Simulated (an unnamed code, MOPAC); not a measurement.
**How well does each level of theory give the band gap of hexagonal BN?**

Reference value: 6.43 eV (measured, zero-temperature vibrational correction of 0.35 eV (computed, DFT) added back here, VBM→CBM, indirect; inputs from Hunt et al. (2020), arXiv:2003.06608).

Task: What do AM1 semi-empirical Hartree-Fock (MOPAC), PBE, PBE-D3(BJ), r²SCAN, G0W0@PBE give, and how far is each from the reference?

Result: 
```tsv
level (code)	value (eV)	cell (Å³/atom)	error (eV)
AM1 semi-empirical Hartree-Fock (MOPAC)	8.79	9.13	+2.36
PBE (unnamed code)	4.24 (indirect)	9.13	-2.19
PBE-D3(BJ) (unnamed code)	4.23	9.00	-2.20
r²SCAN (unnamed code)	4.79 (indirect)	9.13	-1.64
G0W0@PBE (unnamed code)	6.04 (indirect)	9.04	-0.39
```

Leaving aside AM1 semi-empirical Hartree-Fock (MOPAC) (doubt noted below): Of the ranked levels G0W0@PBE (-0.39 eV) comes nearest. Once the reference is moved by up to 0.10 eV (a margin picked here for doubts on the reference and the settings) and values within 0.03 eV count as equal, the farthest can be PBE-D3(BJ) (-2.20 eV) or PBE (-2.19 eV). No ranked level lands within 0.2 eV. All 4 levels lie below the reference.

Semilocal Kohn–Sham gaps run low as a rule, and all computed gaps are for a static lattice, while measured ones hold electron–phonon shifts unless said otherwise.  AM1 semi-empirical Hartree-Fock (MOPAC), PBE-D3(BJ): the gap is read on the k mesh or supercell of the run alone and can be too large. AM1 semi-empirical Hartree-Fock (MOPAC): the method was fitted mainly to molecules. AM1 semi-empirical Hartree-Fock (MOPAC): gaps of these semi-empirical methods are Hartree–Fock-like level differences, and their formation enthalpies are fitted 298 K values. G0W0@PBE: the correction to the complete basis was taken at k points off the band edges. Values are at the measured cell; PBE-D3(BJ) at the level's own equilibrium cell. Cutoffs differ between the levels. The unnamed code's density-functional and Hartree–Fock values are scalar-relativistic unless marked +SOC, with PAW data made under PBE.

Differences are worked out from the printed values.

The unnamed code is a first-principles code.
